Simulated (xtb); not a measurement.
xtb input (GFN2-xTB):

```bash
xtb mol.xyz --gfn 2 --sp --chrg 0 --uhf 0
```
mol.xyz:
```
8

C      0.01324194     0.81758858    -0.01276392
C      1.51567282     0.64569034    -0.01856739
Cl    -0.83444090    -0.78203684     0.01684244
H     -0.33330320     1.35547911     0.86643399
H     -0.34328722     1.32799722    -0.90426753
H      1.99427262     1.62844639    -0.03651866
H      1.85214717     0.11523649     0.87210240
H      1.84217733     0.08779363    -0.89608378
```

Output:

```
           -------------------------------------------------
          |                Calculation Setup                |
           -------------------------------------------------

           -------------------------------------------------
          |                 G F N 2 - x T B                 |
           -------------------------------------------------

        Reference                      10.1021/acs.jctc.8b01176
      * Hamiltonian:
        H0-scaling (s, p, d)           1.850000    2.230000    2.230000
        zeta-weighting                 0.500000
      * Dispersion:
        s8                             2.700000
        a1                             0.520000
        a2                             5.000000
        s9                             5.000000
      * Repulsion:
        kExp                           1.500000    1.000000
        rExp                           1.000000
      * Coulomb:
        alpha                          2.000000
        third order                    shell-resolved
        anisotropic                    true
        a3                             3.000000
        a5                             4.000000
        cn-shift                       1.200000
        cn-exp                         4.000000
        max-rad                        5.000000

          ...................................................
          :                      SETUP                      :
          :.................................................:
          :  # basis functions                  23          :
          :  # atomic orbitals                  22          :
          :  # shells                           12          :
          :  # electrons                        20          :
          :  max. iterations                   250          :
          :  Hamiltonian                  GFN2-xTB          :
          :  restarted?                      false          :
          :  GBSA solvation                  false          :
          :  PC potential                    false          :
          :  electronic temp.          300.0000000     K    :
          :  accuracy                    1.0000000          :
          :  -> integral cutoff          0.2500000E+02      :
          :  -> integral neglect         0.1000000E-07      :
          :  -> SCF convergence          0.1000000E-05 Eh   :
          :  -> wf. convergence          0.1000000E-03 e    :
          :  Broyden damping             0.4000000          :
          :  net charge                          0          :
          :  unpaired electrons                  0          :
          ...................................................

 iter      E             dE          RMSdq      gap      omega  full diag
   1    -11.4438779 -0.114439E+02  0.394E+00    7.37       0.0  T
   2    -11.4790236 -0.351457E-01  0.231E+00    6.64       1.0  T
   3    -11.4802575 -0.123393E-02  0.116E+00    6.79       1.0  T
   4    -11.4805182 -0.260705E-03  0.157E-01    6.72       1.0  T
   5    -11.4805592 -0.409981E-04  0.798E-02    6.73       1.0  T
   6    -11.4805643 -0.503798E-05  0.295E-02    6.72       1.2  T
   7    -11.4805669 -0.265337E-05  0.180E-02    6.72       2.0  T
   8    -11.4805683 -0.139267E-05  0.647E-03    6.71       5.5  T
   9    -11.4805684 -0.846202E-07  0.104E-03    6.71      34.0  T
  10    -11.4805684 -0.178646E-08  0.466E-04    6.71      75.9  T
  11    -11.4805684 -0.409017E-09  0.312E-04    6.71     113.3  T

   *** convergence criteria satisfied after 11 iterations ***

         #    Occupation            Energy/Eh            Energy/eV
      -------------------------------------------------------------
         1        2.0000           -1.0470666             -28.4921
       ...           ...                  ...                  ...
         4        2.0000           -0.5328927             -14.5007
         5        2.0000           -0.5213836             -14.1876
         6        2.0000           -0.5003253             -13.6145
         7        2.0000           -0.4673197             -12.7164
         8        2.0000           -0.4659971             -12.6804
         9        2.0000           -0.4120475             -11.2124
        10        2.0000           -0.4093664             -11.1394 (HOMO)
        11                         -0.1627926              -4.4298 (LUMO)
        12                          0.0220641               0.6004
        13                          0.0269846               0.7343
        14                          0.0317502               0.8640
        15                          0.0319797               0.8702
       ...                                ...                  ...
        22                          0.2661141               7.2413
      -------------------------------------------------------------
                  HL-Gap            0.2465738 Eh            6.7096 eV
             Fermi-level           -0.2860795 Eh           -7.7846 eV

 SCC (total)                   0 d,  0 h,  0 min,  0.003 sec
 SCC setup                      ...        0 min,  0.000 sec (  2.821%)
 Dispersion                     ...        0 min,  0.000 sec (  1.414%)
 classical contributions        ...        0 min,  0.000 sec (  0.621%)
 integral evaluation            ...        0 min,  0.000 sec ( 14.022%)
 iterations                     ...        0 min,  0.001 sec ( 57.392%)
 molecular gradient             ...        0 min,  0.001 sec ( 20.497%)
 printout                       ...        0 min,  0.000 sec (  2.998%)

         :::::::::::::::::::::::::::::::::::::::::::::::::::::
         ::                     SUMMARY                     ::
         :::::::::::::::::::::::::::::::::::::::::::::::::::::
         :: total energy             -11.377802041116 Eh    ::
         :: gradient norm              0.010996181890 Eh/a0 ::
         :: HOMO-LUMO gap              6.709613648243 eV    ::
         ::.................................................::
         :: SCC energy               -11.480567867518 Eh    ::
         :: -> isotropic ES            0.007047859986 Eh    ::
         :: -> anisotropic ES          0.000752691079 Eh    ::
         :: -> anisotropic XC          0.005873173200 Eh    ::
         :: -> dispersion             -0.003088622961 Eh    ::
         :: repulsion energy           0.102765826402 Eh    ::
         :: add. restraining           0.000000000000 Eh    ::
         :: total charge              -0.000000000000 e     ::
         :::::::::::::::::::::::::::::::::::::::::::::::::::::

           -------------------------------------------------
          |                Property Printout                |
           -------------------------------------------------

    * Orbital Energies and Occupations

         #    Occupation            Energy/Eh            Energy/eV
      -------------------------------------------------------------
         1        2.0000           -1.0470666             -28.4921
         2        2.0000           -0.6368872             -17.3306
         3        2.0000           -0.5905005             -16.0683
         4        2.0000           -0.5328927             -14.5007
         5        2.0000           -0.5213836             -14.1876
         6        2.0000           -0.5003253             -13.6145
         7        2.0000           -0.4673197             -12.7164
         8        2.0000           -0.4659971             -12.6804
         9        2.0000           -0.4120475             -11.2124
        10        2.0000           -0.4093664             -11.1394 (HOMO)
        11                         -0.1627926              -4.4298 (LUMO)
        12                          0.0220641               0.6004
        13                          0.0269846               0.7343
Note: The following floating-point exceptions are signalling: IEEE_UNDERFLOW_FLAG IEEE_DENORMAL
normal termination of xtb
        14                          0.0317502               0.8640
        15                          0.0319797               0.8702
        16                          0.0923637               2.5133
        17                          0.1292730               3.5177
        18                          0.1417833               3.8581
        19                          0.1599373               4.3521
        20                          0.1822393               4.9590
        21                          0.2211063               6.0166
        22                          0.2661141               7.2413
      -------------------------------------------------------------
                  HL-Gap            0.2465738 Eh            6.7096 eV
             Fermi-level           -0.2860795 Eh           -7.7846 eV

     #   Z          covCN         q      C6AA      α(0)
     1   6 C        3.711     0.032    20.162     6.417
     2   6 C        3.771    -0.111    22.652     6.782
     3  17 Cl       0.907    -0.221   106.116    15.759
     4   1 H        0.925     0.064     2.156     2.296
     5   1 H        0.925     0.064     2.156     2.296
     6   1 H        0.924     0.053     2.288     2.365
     7   1 H        0.925     0.060     2.202     2.320
     8   1 H        0.925     0.060     2.202     2.320

 Mol. C6AA /au·bohr⁶  :        725.750876
 Mol. C8AA /au·bohr⁸  :      20146.726037
 Mol. α(0) /au        :         40.556923

Wiberg/Mayer (AO) data.
largest (>0.10) Wiberg bond orders for each atom

 ---------------------------------------------------------------------------
     #   Z sym  total        # sym  WBO       # sym  WBO       # sym  WBO
 ---------------------------------------------------------------------------
     1   6 C    3.937 --     2 C    1.033     5 H    0.980     4 H    0.980
                             3 Cl   0.940
     2   6 C    3.991 --     1 C    1.033     7 H    0.985     8 H    0.985
                             6 H    0.976
     3  17 Cl   0.981 --     1 C    0.940
     4   1 H    0.996 --     1 C    0.980
     5   1 H    0.996 --     1 C    0.980
     6   1 H    0.997 --     2 C    0.976
     7   1 H    0.996 --     2 C    0.985
     8   1 H    0.996 --     2 C    0.985
 ---------------------------------------------------------------------------

Topologies differ in total number of bonds
Writing topology from bond orders to xtbtopo.mol

molecular dipole:
                 x           y           z       tot (Debye)
 q only:        0.566       0.749      -0.015
   full:        0.488       0.725      -0.014       2.222
molecular quadrupole (traceless):
                xx          xy          yy          xz          yz          zz
 q only:        0.076      -0.626       0.008       0.009       0.002      -0.084
  q+dip:       -0.564      -1.089      -0.262       0.025       0.023       0.826
   full:       -0.417      -0.504       0.297       0.011       0.000       0.120

           -------------------------------------------------
          | TOTAL ENERGY              -11.377802041116 Eh   |
          | GRADIENT NORM               0.010996181890 Eh/α |
          | HOMO-LUMO GAP               6.709613648243 eV   |
           -------------------------------------------------

------------------------------------------------------------------------
------------------------------------------------------------------------
 total:
 SCF:
```
